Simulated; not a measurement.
# C4H6F2: a spread of methods and bases

How do the results and run time of C4H6F2 respond when the settings are drawn wide?

Computed with an electronic-structure code, Gaussian basis. Level: the settings change from run to run.

### Step 1. The relaxed structure

The structure was relaxed beforehand with PBE0-D4 in a triple-zeta def2 set.

SMILES `C/C=C/C(F)F`, 12 atoms, charge 0, spin multiplicity 1.

Atoms are counted from 1 here; the program's logs count them from 0.

Bond lengths: C1–C2 1.487 Å, C1–H7 1.094 Å, C1–H8 1.094 Å, C1–H9 1.091 Å, C2–C3 1.325 Å, C2–H10 1.087 Å, C3–C4 1.488 Å, C3–H11 1.087 Å, C4–F5 1.365 Å, C4–F6 1.356 Å, C4–H12 1.097 Å. Angles: C2–C1–H7 110.8°, C2–C1–H8 110.6°, C2–C1–H9 111.9°, H7–C1–H8 106.5°, H7–C1–H9 108.5°, H8–C1–H9 108.4°, C1–C2–C3 124.8°, C1–C2–H10 116.9°, C3–C2–H10 118.3°, C2–C3–C4 124.0°, C2–C3–H11 121.4°, C4–C3–H11 114.6°, C3–C4–F5 109.9°, C3–C4–F6 111.9°, C3–C4–H12 113.2°, F5–C4–F6 107.2°, F5–C4–H12 106.8°, F6–C4–H12 107.5°.

### Step 2. rPW86-PBE/def2-TZVPP

Set apart from the defaults: rVV10 dispersion, high accuracy, the search for lower states set to off.

in.yaml reads:

```yaml
crystal:
  periodic: [false, false, false]
  atoms:
    - {symbol: C, position_ang: [-1.398792, -0.429646, -1.296559]}
    - {symbol: C, position_ang: [-0.309313, 0.231648, -0.530703]}
    - {symbol: C, position_ang: [0.320900, -0.305080, 0.503813]}
    - {symbol: C, position_ang: [1.409822, 0.371583, 1.258174]}
    - {symbol: F, position_ang: [1.095019, 0.419278, 2.585662]}
    - {symbol: F, position_ang: [1.595624, 1.649020, 0.842875]}
    - {symbol: H, position_ang: [-1.128641, -0.524187, -2.352800]}
    - {symbol: H, position_ang: [-2.313014, 0.170707, -1.261747]}
    - {symbol: H, position_ang: [-1.624095, -1.423552, -0.906893]}
    - {symbol: H, position_ang: [-0.018828, 1.229195, -0.850017]}
    - {symbol: H, position_ang: [0.073875, -1.300516, 0.862753]}
    - {symbol: H, position_ang: [2.374644, -0.143651, 1.179440]}
basis:
  gaussian: {orbitals: def2-TZVPP}
hamiltonian: {xc: {name: rPW86-PBE}, dispersion: rvv10}
accuracy: high
scf: {lower_state_search: off}
output: {forces: true}
```

Run with:

```sh
$ dft run in.yaml --threads 4 --pin off --events-out ev --progress --plain --max-ram 10444MiB
```

Standard output (excerpt; [...] marks lines left out):

```text
Functional definition: rPW86-PBE+rVV10
  name "rPW86-PBE+rVV10"
  cite "Murray, Lee & Langreth, J. Chem. Theory Comput. 5, 2754 (2009) doi:10.1021/ct900365q"
  cite "Perdew, Burke & Ernzerhof, Phys. Rev. Lett. 77, 3865 (1996) doi:10.1103/PhysRevLett.77.3865"
  cite "Vydrov & Van Voorhis, J. Chem. Phys. 133, 244103 (2010) doi:10.1063/1.3521275"
  cite "Sabatini, Gorni & de Gironcoli, Phys. Rev. B 87, 041108(R) (2013) doi:10.1103/PhysRevB.87.041108"
  parent "pbe"
[...]
4825 factors; integrals over basis functions are off by at most 3.9e-8 eV
[...]
mean field -9696.86926128 eV, -356.3533725778 hartree, gradient 3.9e-8 eV, S^2 0.000000; 0 other end points of the search recorded, 0 dependent functions left out
[...]
reference -9696.86927526 eV, -356.3533730916 hartree; 24, 24 occupied and 246, 246 virtual orbitals, 4825 factors
Total energy: -9696.86927526 eV, -356.3533730916 hartree
Atom 0 at    -1.398792    -0.429646    -1.296559 Å, force    -0.094707    -0.033898    -0.071408 eV/Å
Atom 1 at    -0.309313     0.231648    -0.530703 Å, force    -0.133822     0.206660    -0.274685 eV/Å
Atom 2 at     0.320900    -0.305080     0.503813 Å, force     0.124616    -0.241557     0.250511 eV/Å
Atom 3 at     1.409822     0.371583     1.258174 Å, force     0.173617    -0.837499    -0.535346 eV/Å
Atom 4 at     1.095019     0.419278     2.585662 Å, force    -0.265885     0.000733     1.161215 eV/Å
Atom 5 at     1.595624     1.649020     0.842875 Å, force     0.191506     1.089623    -0.388421 eV/Å
Atom 6 at    -1.128641    -0.524187    -2.352800 Å, force     0.007944    -0.015442    -0.138827 eV/Å
Atom 7 at    -2.313014     0.170707    -1.261747 Å, force    -0.126474     0.060832    -0.018830 eV/Å
Atom 8 at    -1.624095    -1.423552    -0.906893 Å, force    -0.037291    -0.126769     0.040780 eV/Å
Atom 9 at    -0.018828     1.229195    -0.850017 Å, force     0.029616     0.122323    -0.053945 eV/Å
Atom 10 at     0.073875    -1.300516     0.862753 Å, force    -0.031112    -0.135062     0.044920 eV/Å
Atom 11 at     2.374644    -0.143651     1.179440 Å, force     0.161993    -0.089943    -0.015963 eV/Å
Dipole moment:    -0.123684    -0.306991    -0.372212 e Å
Checks for a lower state left out: stability, starts, cluster_reference, orbital_swaps, neighbouring_geometries, increment
```

Run time: 33 s. Hardware: 4 threads of Arm Neoverse V1, shared host; peak memory 1.6 GiB.

Largest force 1.191 eV/Å, dipole 2.39 D.

### Step 3. r2SCAN0/cc-pVTZ-DK

Set apart from the defaults: atoms shaken by 0.03 Å, D4 dispersion, the search for lower states set to full.

in.yaml reads:

```yaml
crystal:
  periodic: [false, false, false]
  atoms:
    - {symbol: C, position_ang: [-1.395931, -0.461755, -1.298949]}
    - {symbol: C, position_ang: [-0.351097, 0.212687, -0.552712]}
    - {symbol: C, position_ang: [0.347162, -0.287878, 0.502669]}
    - {symbol: C, position_ang: [1.387060, 0.401931, 1.227356]}
    - {symbol: F, position_ang: [1.104511, 0.411248, 2.603091]}
    - {symbol: F, position_ang: [1.563293, 1.592964, 0.859759]}
    - {symbol: H, position_ang: [-1.153117, -0.496247, -2.344996]}
    - {symbol: H, position_ang: [-2.334615, 0.177024, -1.233009]}
    - {symbol: H, position_ang: [-1.617257, -1.419245, -0.895270]}
    - {symbol: H, position_ang: [-0.089320, 1.232838, -0.893814]}
    - {symbol: H, position_ang: [0.073691, -1.356161, 0.811070]}
    - {symbol: H, position_ang: [2.384812, -0.104975, 1.207879]}
basis:
  gaussian: {orbitals: cc-pVTZ-DK}
hamiltonian: {xc: {name: r2SCAN0}, dispersion: d4}
scf: {lower_state_search: full}
```

Same command.

Standard output (excerpt; [...] marks lines left out):

```text
Functional definition: r2SCAN0
  name "r2SCAN0"
  cite "Bursch, Neugebauer, Ehlert & Grimme, J. Chem. Phys. 156, 134105 (2022) doi:10.1063/5.0086040"
  cite "Furness, Kaplan, Ning, Perdew & Sun, J. Phys. Chem. Lett. 11, 8208 (2020) doi:10.1021/acs.jpclett.0c02405"
  cite "Furness, Kaplan, Ning, Perdew & Sun, J. Phys. Chem. Lett. 11, 9248 (2020) doi:10.1021/acs.jpclett.0c03077"
  parent r2scan
[...]
1348 factors; their error is unknown
[...]
mean field -9682.72486245 eV, -355.8335755085 hartree, gradient 5.3e-5 eV, S^2 0.000000; 0 other end points of the search recorded, 0 dependent functions left out
reference -9682.72487078 eV, -355.8335758146 hartree; 24, 24 occupied and 240, 240 virtual orbitals, 1348 factors
Total energy: -9682.78396282 eV, -355.8357474070 hartree
Relativity: scalar
```

Run time: 4.8 s. Hardware: 4 threads of Arm Neoverse V1, shared host; peak memory 0.53 GiB.

### Step 4. BCCD(T)/def2-mTZVP

in.yaml reads:

```yaml
crystal:
  periodic: [false, false, false]
  atoms:
    - {symbol: C, position_ang: [-1.398792, -0.429646, -1.296559]}
    - {symbol: C, position_ang: [-0.309313, 0.231648, -0.530703]}
    - {symbol: C, position_ang: [0.320900, -0.305080, 0.503813]}
    - {symbol: C, position_ang: [1.409822, 0.371583, 1.258174]}
    - {symbol: F, position_ang: [1.095019, 0.419278, 2.585662]}
    - {symbol: F, position_ang: [1.595624, 1.649020, 0.842875]}
    - {symbol: H, position_ang: [-1.128641, -0.524187, -2.352800]}
    - {symbol: H, position_ang: [-2.313014, 0.170707, -1.261747]}
    - {symbol: H, position_ang: [-1.624095, -1.423552, -0.906893]}
    - {symbol: H, position_ang: [-0.018828, 1.229195, -0.850017]}
    - {symbol: H, position_ang: [0.073875, -1.300516, 0.862753]}
    - {symbol: H, position_ang: [2.374644, -0.143651, 1.179440]}
basis:
  gaussian: {orbitals: def2-mTZVP}
hamiltonian: {xc: {name: HF}}
correlation: {method: bccd_t}
```

The command is unchanged.

Standard output (excerpt; [...] marks lines left out):

```text
Functional definition: HF
  name "HF"
  cite "Fock, Z. Phys. 61, 126 (1930) doi:10.1007/BF01340294"
  parent pbe
[...]
1213 factors; integrals over basis functions are off by at most 1.2e-3 eV
[...]
mean field -9631.40498456 eV, -353.9476047820 hartree, gradient 1.4e-6 eV, S^2 0.000000; 0 other end points of the search recorded, 0 dependent functions left out
6 core orbitals not correlated: weight in the atoms' cores, before any rotation towards them, 1.000 or more for the frozen orbitals, at most 0.000 for the correlated occupied ones
reference -9631.40498456 eV, -353.9476047820 hartree; 18, 18 occupied and 108, 108 virtual orbitals, 1213 factors
second order -24.93163446 eV of doubles, -0.00000000 eV of singles
cycle   1  -25.08786966 eV  change   -1.6e-1 eV  update   1.2e-1
[...]
cycle   9  -25.87517401 eV  change   -1.8e-5 eV  update   2.2e-5
perturbative correction -0.96226694 eV, -0.0353626578 hartree
Total energy: -9658.24242551 eV, -354.9338625457 hartree
```

Run time: 20 s. Hardware: 4 threads of Arm Neoverse V1, shared host; peak memory 1.3 GiB.

### Step 5. SPW92/ANO-RCC-VTZP

Set apart from the defaults: multiplicity 3, a point charge of 1.00 e beside it.

Changes to in.yaml since step 4:

```diff
@@ -16,4 +16,4 @@
 basis:
-  gaussian: {orbitals: def2-mTZVP}
-hamiltonian: {xc: {name: HF}}
-correlation: {method: bccd_t}
+  gaussian: {orbitals: ANO-RCC-VTZP, point_charges: [{charge: 1.00, position_ang: [6.171, -0.111, 0.301]}]}
+magnetization: {spin_polarized: true, initial_magnetization: 2}
+hamiltonian: {xc: {name: SPW92}}
```

The command is unchanged.

Standard output:

```text
Functional definition: SPW92
  name "SPW92"
  cite "Dirac, Proc. Camb. Phil. Soc. 26, 376 (1930) doi:10.1017/S0305004100016108"
  cite "Slater, Phys. Rev. 81, 385 (1951) doi:10.1103/PhysRev.81.385"
  cite "Perdew & Wang, Phys. Rev. B 45, 13244 (1992) doi:10.1103/PhysRevB.45.13244"
  exchange = slater_x
  correlation = pw_c
1624 factors; their error is unknown
mean field evaluation 1: about -9586.1055 eV, gradient 6.6e1 eV
mean field evaluation 2: about -9352.0287 eV, gradient 1.8e2 eV
mean field evaluation 4: about -9605.5894 eV, gradient 3.0e1 eV
mean field evaluation 8: about -9611.0975 eV, gradient 6.5e-1 eV
mean field evaluation 16: about -9611.0532 eV, gradient 1.8e-3 eV
mean field evaluation 32: about -9609.0706 eV, gradient 4.0e0 eV
mean field -9611.05319281 eV, -353.1996902301 hartree, gradient 5.4e-5 eV, S^2 2.003207; 6 other end points of the search recorded, 0 dependent functions left out
reference -9611.05327064 eV, -353.1996930900 hartree; 25, 23 occupied and 239, 241 virtual orbitals, 1624 factors
Total energy: -9611.05327064 eV, -353.1996930900 hartree
Relativity: scalar
```

Wall time 8.5 s (4 threads of Arm Neoverse V1, shared host); peak memory 0.83 GiB.

⟨S²⟩ 2.003.

### Step 6. BHLYP/def2-mTZVP

This run has charge +1, multiplicity 2, atoms shaken by 0.15 Å, D3(BJ) dispersion.

in.yaml reads:

```yaml
crystal:
  periodic: [false, false, false]
  atoms:
    - {symbol: C, position_ang: [-1.588869, -0.663470, -1.288804]}
    - {symbol: C, position_ang: [-0.230323, 0.266429, -0.416410]}
    - {symbol: C, position_ang: [0.359949, -0.231343, 0.641354]}
    - {symbol: C, position_ang: [1.299104, 0.325985, 1.630265]}
    - {symbol: F, position_ang: [1.003042, 0.500175, 2.733880]}
    - {symbol: F, position_ang: [1.712087, 1.865053, 0.956139]}
    - {symbol: H, position_ang: [-1.029968, -0.600048, -2.429404]}
    - {symbol: H, position_ang: [-2.471145, 0.301733, -1.087125]}
    - {symbol: H, position_ang: [-1.831904, -1.545977, -1.215946]}
    - {symbol: H, position_ang: [0.037459, 1.137158, -0.796326]}
    - {symbol: H, position_ang: [0.044625, -1.292297, 0.705062]}
    - {symbol: H, position_ang: [2.196638, -0.200103, 1.093297]}
basis:
  gaussian: {orbitals: def2-mTZVP}
total_charge: 1
magnetization: {spin_polarized: true, initial_magnetization: 1}
hamiltonian: {xc: {name: BHLYP}, dispersion: d3bj}
```

Same command.

Standard output:

```text
Functional definition: BHLYP
  name "BHLYP"
  cite "Becke, J. Chem. Phys. 98, 1372 (1993) doi:10.1063/1.464304"
  cite "Becke, Phys. Rev. A 38, 3098 (1988) doi:10.1103/PhysRevA.38.3098"
  cite "Lee, Yang & Parr, Phys. Rev. B 37, 785 (1988) doi:10.1103/PhysRevB.37.785"
  parameter a = 0.5
  exchange = (1 - a)*b88_x + a*exact_x
  correlation = lyp_c
1460 factors; their error is unknown
mean field evaluation 1: about -9652.6002 eV, gradient 4.8e1 eV
mean field evaluation 2: about -9642.2775 eV, gradient 7.5e1 eV
mean field evaluation 4: about -9661.2044 eV, gradient 2.9e0 eV
mean field evaluation 8: about -9661.3668 eV, gradient 2.8e-1 eV
mean field evaluation 16: about -9661.3989 eV, gradient 8.9e-3 eV
mean field evaluation 32: about -9661.3628 eV, gradient 2.3e0 eV
mean field -9661.39887943 eV, -355.0498600878 hartree, gradient 1.8e-5 eV, S^2 0.757771; 2 other end points of the search recorded, 0 dependent functions left out
reference -9661.39904743 eV, -355.0498662614 hartree; 24, 23 occupied and 108, 109 virtual orbitals, 1460 factors
Total energy: -9661.66849195 eV, -355.0597681649 hartree
```

Run time: 3.4 s. Hardware: 4 threads of Arm Neoverse V1, shared host; peak memory 0.44 GiB.

⟨S²⟩ 0.758.

(Continued in part 2 of 2.)
